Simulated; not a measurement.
**C2H4S: harmonic frequencies at the relaxed geometry, by script**

A script is to give harmonic frequencies at the relaxed geometry; the system is C2H4S. SMILES: C=CS.

Program: an electronic-structure code, driven from Python. Level of theory: Hartree-Fock/def2-SVP. These are calculated values, not measurements.

### Step 1. The system

Bond lengths: C1–C2 1.336 Å, C2–S3 1.726 Å, C1–H4 1.085 Å, C1–H5 1.086 Å, C2–H6 1.086 Å, S3–H7 1.341 Å. Angles: C1–C2–S3 122.8°, C1–C2–H6 119.9°, S3–C2–H6 117.3°, C2–C1–H4 122.8°, C2–C1–H5 120.2°, H4–C1–H5 117.0°, C2–S3–H7 99.5°.

The script holds or builds the structure itself.

### Step 2. The script

freq.py

```python
"""Harmonic frequencies of C2H4S at its relaxed geometry."""

import dft as az
from ase import Atoms
from ase.thermochemistry import IdealGasThermo
import numpy as np


def main() -> None:
    molecule = (
        az.Crystal.molecule()
        .atom("C", (-0.8177, 0.3727, -0.0677))
        .atom("C", (0.0229, -0.666, -0.0482))
        .atom("S", (1.7263, -0.488, 0.1658))
        .atom("H", (-0.486, 1.399, 0.0498))
        .atom("H", (-1.8824, 0.2108, -0.2054))
        .atom("H", (-0.3605, -1.6752, -0.1706))
        .atom("H", (1.7975, 0.8468, 0.2763))
    )

    base = molecule.calculation()
    base = base.basis(gaussian="def2-SVP")
    base = base.functional("HF")
    symbols = [site.symbol for site in molecule.cartesian_sites]
    start = np.array([site.position_ang for site in molecule.cartesian_sites], dtype=float)
    summary = base.relax(force_tolerance=0.003).run(threads=1).report
    end = np.array(summary["positions_ang"])

    print("final positions (A) and the move of each atom")
    for symbol, xyz, old in zip(symbols, end, start):
        print(f"{symbol:2s} {xyz[0]:10.5f} {xyz[1]:10.5f} {xyz[2]:10.5f}   {np.linalg.norm(xyz - old):7.4f}")

    # frequencies need a stationary point, so they are taken at the relaxed geometry
    minimum = az.Crystal.molecule()
    for symbol, place in zip(symbols, end):
        minimum = minimum.atom(symbol, place.tolist())
    vibrating = (
        minimum.calculation()
        .basis(gaussian="def2-SVP")
        .functional("HF")
        .phonons(temperatures=(100, 500, 100))
    )
    vib = vibrating.run(threads=1).report["vibrations"]
    sums = vib["harmonic_sums"]
    modes = [m["omega_inv_cm"] for m in sums["modes_at_gamma"] if m["rigid_motion"] == "no"]
    print("frequencies (1/cm):", " ".join(f"{w:.0f}" for w in modes))
    print("imaginary modes:", sum(w < 0 for w in modes), " zero-point energy:", round(sums["zero_point_energy_ev"], 4), "eV")
    # rigid rotor and ideal gas, symmetry number taken as one
    gas = IdealGasThermo(vib_energies=[w / 8065.544 for w in modes if w > 0], geometry="linear" if len(modes) == 3 * len(symbols) - 5 else "nonlinear",
                         atoms=Atoms(symbols, positions=end), symmetrynumber=1, spin=0.0)
    print(f"H(298 K) - E = {gas.get_enthalpy(298.15, verbose=False):.4f} eV")
    print(f"S(298 K, 1 bar) = {96485.33 * gas.get_entropy(298.15, 1e5, verbose=False):.1f} J/(mol K) with symmetry number 1")

    # all hydrogen replaced by deuterium
    heavier = vibrating.phonons(masses={"H": 2.014102}).run(threads=1).report["vibrations"]["harmonic_sums"]
    print("deuterated (1/cm):", " ".join(f"{m['omega_inv_cm']:.0f}" for m in heavier["modes_at_gamma"] if m["rigid_motion"] == "no"))
    print("zero-point energy falls by", round(sums["zero_point_energy_ev"] - heavier["zero_point_energy_ev"], 4), "eV")


if __name__ == "__main__":
    main()
```

### Step 3. The input behind the calls

The package turns the script's settings into the engine's input (first run):

```yaml
crystal:
  periodic: [false, false, false]
  atoms:
    - { symbol: C, position_ang: [-0.8177, 0.3727, -0.0677] }
    - { symbol: C, position_ang: [0.0229, -0.666, -0.0482] }
    - { symbol: S, position_ang: [1.7263, -0.488, 0.1658] }
    - { symbol: H, position_ang: [-0.486, 1.399, 0.0498] }
    - { symbol: H, position_ang: [-1.8824, 0.2108, -0.2054] }
    - { symbol: H, position_ang: [-0.3605, -1.6752, -0.1706] }
    - { symbol: H, position_ang: [1.7975, 0.8468, 0.2763] }
basis:
  gaussian:
    orbitals: def2-SVP
hamiltonian:
  xc: hf
relax:
  f_tol: 0.003
```

### Step 4. Launch

Run with:

```bash
$ python freq.py
```

**Question.** What results will this script give? Wanted: highest frequency; imaginary modes; zero-point energy.

**Answer**, as computed:

| quantity | value |
| --- | --- |
| runs compared | 3 |
| highest frequency | 3402 cm⁻¹ |
| imaginary modes | 0 |
| zero-point energy | 1.489 eV |

What this shows: In CPU time, run 2 cost about 4.7 times as much as run 1. The relaxed geometry gives a rotational constant B of 5797.2 MHz for the commonest isotopes; measured is 5897.21 MHz (“Submillimeter spectroscopy and astronomical searches of vinyl mercaptan, C2H3SH”, 2019, arxiv:1902.05833), a miss of -1.7 %. Ground-state constants hold zero-point motion. Run 1: The relaxation took 5 moves; the largest shift is 0.094 Å, of atom 7 (H). All frequencies are real, so the geometry is a minimum. The values are harmonic; measured fundamentals also hold anharmonic shifts, mostly downward for stretches. The frequencies are harmonic and unscaled, in a modest basis. The entropy takes a symmetry number of 1; a symmetric molecule's is lower by R ln(sigma).

**Sources of the measured values.**

The gas contains two rotamers, a planar syn form and a quasi-planar anti form, with syn only slightly the more stable [1]. The syn form is the subject here, and anti values are given for comparison.

Millimeter-wave and Fourier-transform microwave spectroscopy gives the rotational constants of the vibrational ground state. The gas was produced by a radio-frequency discharge in 1,2-ethanedithiol. In Watson's S reduction, with 1σ uncertainties, the syn constants are A₀ = 49816.0376 ± 0.0011, B₀ = 5835.708685 ± 0.000092 and C₀ = 5222.075531 ± 0.000085 MHz [1]. The anti constants are A₀ = 49423.5726 ± 0.0011, B₀ = 5897.21162 ± 0.00011 and C₀ = 5279.43951 ± 0.00013 MHz [1]. Going from syn to anti thus lowers A₀ by about 392 MHz and raises B₀ and C₀ by about 62 and 57 MHz, which is ample to tell the rotamers apart. All six constants include zero-point motion, whose effect far exceeds the experimental errors. The anti form needs particular care, because its equilibrium structure is non-planar, with only a small barrier at the planar geometry [1].

Stark measurements give the ground-state dipole moments, quoted from earlier work. For syn, the components are μa = 0.813 ± 0.001 D and μb = 0.376 ± 0.004 D, and the total is 0.896 ± 0.003 D [1]. For anti, they are μa = 0.425 ± 0.010 D and μb = 1.033 ± 0.010 D, with a total of 1.117 ± 0.014 D [1]. The larger component therefore lies along a in syn and along b in anti.

Reflection-absorption infrared spectroscopy of a reacted C₂H₂ + H₂S + H ice at 10 K shows a product band near 1591 cm⁻¹, described as compatible with the C=C stretch of vinyl mercaptan, its strongest feature [2]. This is a tentative assignment in a mixed ice, not a gas-phase band origin.

Sources

[1] "Submillimeter spectroscopy and astronomical searches of vinyl mercaptan, C$_2$H$_3$SH" (2019, arXiv:1902.05833)
[2] "Formation of S-Bearing Complex Organic Molecules in Interstellar Clouds via Ice Reactions with C2H2, HS, and Atomic H" (2024, doi:10.1021/acsearthspacechem.4c00150)

From “Submillimeter spectroscopy and astronomical searches of vinyl mercaptan, C2H3SH”, 2019, arxiv:1902.05833, for the gas of C2H4S: rotational constant 5897.21 ± 0.00011 MHz.

Cost: 4 timed runs behind this (inputs of 7 atoms) took 5.5 to 58 s of wall time each, on one thread of Arm Neoverse V1. The hosts were shared with other jobs. The program was a development build.
